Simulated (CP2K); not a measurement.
# PBE/aug-cc-pVDZ run of C2H4S (thiirane)

Aim: the vertical singlet–triplet gap of C2H4S (thiirane) at PBE/aug-cc-pVDZ, from 2 runs. 

The results are computed with CP2K 2026.2.

1 further run of the same task is left out (set aside as unsound or not needed).

**Measured values to compare with.**

NIST CCCBDB quotes, for the gas: dipole moment 1.85 D.

How close the calculation comes is told below.

### Step 1. The molecule

C2H4S has 7 atoms, charge 0, and is taken as a singlet. SMILES: `C1CS1`. The coordinates come from a PBE0-D4/def2-TZVP relaxation.

Bond lengths: C1–C2 1.478 Å, C1–S3 1.802 Å, C2–S3 1.802 Å, C1–H4 1.084 Å, C1–H5 1.084 Å, C2–H6 1.084 Å, C2–H7 1.084 Å. Some angles: C1–C2–S3 65.8°, C2–C1–S3 65.8°, C1–S3–C2 48.4°, C1–C2–H6 118.1°, C1–C2–H7 118.1°, S3–C2–H6 115.4°, S3–C2–H7 115.4°, C2–C1–H4 118.1°, C2–C1–H5 118.1°, S3–C1–H4 115.4°.

### Step 2. The energy at PBE/aug-cc-pVDZ

File molecule.xyz:

```xyz
7

C     -0.515770     0.123480    -0.520180
C      0.600760    -0.036080     0.435470
S     -0.898110    -0.923600     0.895080
H     -0.448740    -0.388430    -1.473330
H     -1.032050     1.076250    -0.547280
H      0.855300     0.806520     1.068140
H      1.438610    -0.658150     0.142080
```

File job.inp:

```
&GLOBAL
  PROJECT job
  RUN_TYPE ENERGY
  PRINT_LEVEL MEDIUM
&END GLOBAL

&FORCE_EVAL
  METHOD Quickstep
  &DFT
    BASIS_SET_FILE_NAME ./aug_cc_pvdz.basis
    POTENTIAL_FILE_NAME POTENTIAL
    &QS
      METHOD GAPW
      EPS_DEFAULT 1.0E-10
    &END QS
    &MGRID
      CUTOFF 280
      REL_CUTOFF 50
      NGRIDS 4
    &END MGRID
    &POISSON
      PERIODIC NONE
      POISSON_SOLVER MULTIPOLE
    &END POISSON
    &SCF
      SCF_GUESS ATOMIC
      EPS_SCF 1.0E-07
      MAX_SCF 80
      ADDED_MOS 10
      &DIAGONALIZATION
        ALGORITHM STANDARD
      &END DIAGONALIZATION
      &MIXING
        METHOD DIRECT_P_MIXING
        ALPHA 0.4
      &END MIXING
    &END SCF
    &XC
      &XC_FUNCTIONAL
        &GGA_X_PBE
        &END GGA_X_PBE
        &GGA_C_PBE
        &END GGA_C_PBE
      &END XC_FUNCTIONAL
    &END XC
    &PRINT
      &MOMENTS
        PERIODIC F
        REFERENCE COM
        MAX_MOMENT 1
      &END MOMENTS
      &MO ON
        ENERGIES T
        OCCUPATION_NUMBERS T
        NDIGITS 6
        &EACH
          QS_SCF 0
        &END EACH
        ADD_LAST NUMERIC
      &END MO
      &LOWDIN ON
      &END LOWDIN
      &HIRSHFELD OFF
      &END HIRSHFELD
      &MO_MOLDEN ON
        NDIGITS 8
      &END MO_MOLDEN
    &END PRINT
  &END DFT
  &SUBSYS
    &CELL
      ABC 11.1 10.6 11.1
      PERIODIC NONE
    &END CELL
    &TOPOLOGY
      COORD_FILE_NAME molecule.xyz
      COORD_FILE_FORMAT XYZ
      &CENTER_COORDINATES
      &END CENTER_COORDINATES
    &END TOPOLOGY
    &KIND C
      BASIS_SET aug-cc-pVDZ
      POTENTIAL ALL
      LEBEDEV_GRID 194
      RADIAL_GRID 100
    &END KIND
    &KIND S
      BASIS_SET aug-cc-pVDZ
      POTENTIAL ALL
      LEBEDEV_GRID 194
      RADIAL_GRID 100
    &END KIND
    &KIND H
      BASIS_SET aug-cc-pVDZ
      POTENTIAL ALL
      LEBEDEV_GRID 194
      RADIAL_GRID 100
    &END KIND
  &END SUBSYS
&END FORCE_EVAL
```

Started as:

```sh
OMP_NUM_THREADS=1 cp2k.psmp job.inp > job.out
```

The log of the run:

```text
CP2K| version string:                                       CP2K version 2026.2
[...]
 GLOBAL| Method name                                                        CP2K
[...]
 GLOBAL| Run type                                                         ENERGY
[...]
 DFT| Spin restricted Kohn-Sham (RKS) calculation                            RKS
 DFT| Multiplicity                                                             1
[...]
 DFT| Charge                                                                   0
[...]
 FUNCTIONAL| GGA_X_PBE:
[...]
 FUNCTIONAL| GGA_C_PBE:
[...]
 QS| Method:                                                                GAPW
[...]
 QS| Density cutoff [a.u.]:                                                140.0
[...]
 QS| Relative density cutoff [a.u.]:                                        25.0
[...]
                             - Atoms:                                          7
[...]
                             - Spherical basis functions:                    109
[...]
 Number of electrons:                                                         32
[...]
     1 P_Mix/Diag. 0.40E+00    1.4     0.95954815      -476.9877125782 -4.77E+02
[...]
    15 DIIS/Diag.  0.25E-07    1.4     0.00000003      -476.5162203812  2.27E-13
  *** SCF run converged in    15 steps ***
[...]
  Overlap energy of the core charge distribution:               0.00000431597728
  Self energy of the core charge distribution:               -235.81088120242001
  Core Hamiltonian energy:                                   -240.91750529765017
  Hartree energy:                                              71.57466941109230
  Exchange-correlation energy:                                -10.24255104583759
[...]
                     Mulliken Population Analysis
 #  Atom  Element  Kind  Atomic population                           Net charge
       1     C        1          5.082576                              0.917424
       2     C        1          5.084080                              0.915920
       3     S        2         15.965031                              0.034969
       4     H        3          1.466829                             -0.466829
       5     H        3          1.467738                             -0.467738
       6     H        3          1.466948                             -0.466948
       7     H        3          1.466799                             -0.466799
 # Total charge                             32.000000                  0.000000
[...]
  Dipole moment [Debye]
    X=  0.1092155E+01 Y=  0.1129432E+01 Z= -0.1089829E+01  Total=      1.9121052
 ENERGY| Total FORCE_EVAL ( QS ) energy [hartree]           -476.516220381167500
[...]
```

Run time: 23 s. Hardware: 1 thread of Arm Neoverse V1, shared host; peak memory 0.72 GiB.

### Step 3. The triplet

File mol.inp:

```
&GLOBAL
  PROJECT_NAME mol
  RUN_TYPE ENERGY
  PRINT_LEVEL MEDIUM
&END GLOBAL
&FORCE_EVAL
  METHOD QS
  &DFT
    BASIS_SET_FILE_NAME ./aug_cc_pvdz.basis
    POTENTIAL_FILE_NAME POTENTIAL
    CHARGE 0
    MULTIPLICITY 3
    UKS T
    ! Quickstep
    &QS
      METHOD GAPW
      EPS_DEFAULT 1.0E-10
    &END QS
    ! plane-wave cutoff in Ry
    &MGRID
      CUTOFF 280
      REL_CUTOFF 50
      NGRIDS 4
    &END MGRID
    &POISSON
      PERIODIC NONE
      POISSON_SOLVER MULTIPOLE
    &END POISSON
    ! SCF settings
    &SCF
      SCF_GUESS ATOMIC
      EPS_SCF 1.0E-06
      MAX_SCF 40
      &OT ON
        MINIMIZER DIIS
        PRECONDITIONER FULL_ALL
      &END OT
      &OUTER_SCF
        EPS_SCF 1.0E-06
        MAX_SCF 5
      &END OUTER_SCF
    &END SCF
    ! functional
    &XC
      &XC_FUNCTIONAL
        &GGA_X_PBE
        &END GGA_X_PBE
        &GGA_C_PBE
        &END GGA_C_PBE
      &END XC_FUNCTIONAL
    &END XC
    ! extra output
    &PRINT
      &MOMENTS
        PERIODIC F
        REFERENCE COM
        MAX_MOMENT 1
      &END MOMENTS
      &MO_CUBES
        NLUMO 1
        NHOMO -1
        WRITE_CUBE F
      &END MO_CUBES
      &LOWDIN ON
      &END LOWDIN
      &HIRSHFELD OFF
      &END HIRSHFELD
    &END PRINT
  &END DFT
  ! structure
  &SUBSYS
    &CELL
      ABC [angstrom] 11.1 10.6 11.1
      PERIODIC NONE
    &END CELL
    &COORD
      C      4.830950     5.347155     5.232415
      C      5.947480     5.187595     6.188065
      S      4.448610     4.300075     6.647675
      H      4.897980     4.835245     4.279265
      H      4.314670     6.299925     5.205315
      H      6.202020     6.030195     6.820735
      H      6.785330     4.565525     5.894675
    &END COORD
    &KIND C
      BASIS_SET aug-cc-pVDZ
      POTENTIAL ALL
      LEBEDEV_GRID 194
      RADIAL_GRID 100
    &END KIND
    &KIND S
      BASIS_SET aug-cc-pVDZ
      POTENTIAL ALL
      LEBEDEV_GRID 194
      RADIAL_GRID 100
    &END KIND
    &KIND H
      BASIS_SET aug-cc-pVDZ
      POTENTIAL ALL
      LEBEDEV_GRID 194
      RADIAL_GRID 100
    &END KIND
  &END SUBSYS
&END FORCE_EVAL
```

Started as:

```sh
OMP_NUM_THREADS=1 cp2k.psmp -i mol.inp -o mol.out
```

The log of the run, cut to the lines that bear on the results:

```text
CP2K| version string:                                       CP2K version 2026.2
[...]
 GLOBAL| Method name                                                        CP2K
[...]
 GLOBAL| Run type                                                         ENERGY
[...]
 DFT| Spin unrestricted (spin-polarized) Kohn-Sham calculation               UKS
 DFT| Multiplicity                                                             3
[...]
 DFT| Charge                                                                   0
[...]
 FUNCTIONAL| GGA_X_PBE:
[...]
 FUNCTIONAL| GGA_C_PBE:
[...]
 QS| Method:                                                                GAPW
[...]
 QS| Density cutoff [a.u.]:                                                140.0
[...]
 QS| Relative density cutoff [a.u.]:                                        25.0
[...]
                             - Atoms:                                          7
[...]
                             - Spherical basis functions:                    109
[...]
 Number of electrons:                                                         17
[...]
     1 OT DIIS     0.15E+00    2.6     0.16307658      -452.5484287814 -4.53E+02
[...]
    21 OT DIIS     0.15E+00    2.7     0.00000077      -476.3513369716 -2.77E-09
  *** SCF run converged in    21 steps ***
[...]
  Overlap energy of the core charge distribution:               0.00000431597728
  Self energy of the core charge distribution:               -235.81088120242001
  Core Hamiltonian energy:                                   -240.76466235418812
  Hartree energy:                                              71.62679512065084
  Exchange-correlation energy:                                -10.23199381016317
[...]
                     Mulliken Population Analysis
 #  Atom  Element  Kind  Atomic population (alpha,beta) Net charge  Spin moment
       1     C        1         2.541296     2.435448     1.023256     0.105848
       2     C        1         2.541319     2.436710     1.021971     0.104609
       3     S        2         8.834835     7.182766    -0.017601     1.652070
       4     H        3         0.770694     0.736163    -0.506857     0.034531
       5     H        3         0.771392     0.736700    -0.508092     0.034691
[...]
  Dipole moment [Debye]
    X=  0.6683317E+00 Y=  0.6792267E+00 Z= -0.6605347E+00  Total=      1.1594491
[...]
 HOMO - LUMO gap [eV] :    2.122007
 ENERGY| Total FORCE_EVAL ( QS ) energy [hartree]           -476.351336971590626
[...]
```

Wall time 2.8 min (1 thread of Arm Neoverse V1, shared host); peak memory 0.9 GiB.

### Step 4. What came out

At PBE/aug-cc-pVDZ:

```
                                        quantity          value
                           singlet: total energy  -476.51622 Eh
                          singlet: dipole moment         1.91 D
                            singlet: HOMO energy       -5.34 eV
                            singlet: LUMO energy       -0.81 eV
                          singlet: HOMO–LUMO gap        4.53 eV
                           triplet: total energy  -476.35134 Eh
                          triplet: dipole moment         1.16 D
     triplet: HOMO energy (highest over α and β)       -1.53 eV
                                   triplet: ⟨S²⟩          2.003
vertical energy of the triplet above the singlet       4.487 eV
```

In words: At this shape the triplet lies 4.49 eV (103 kcal/mol) above the singlet. At PBE/aug-cc-pVDZ: The measured dipole moment is 1.85 D (NIST CCCBDB); the computed value is 0.06 D (3 %) too high.
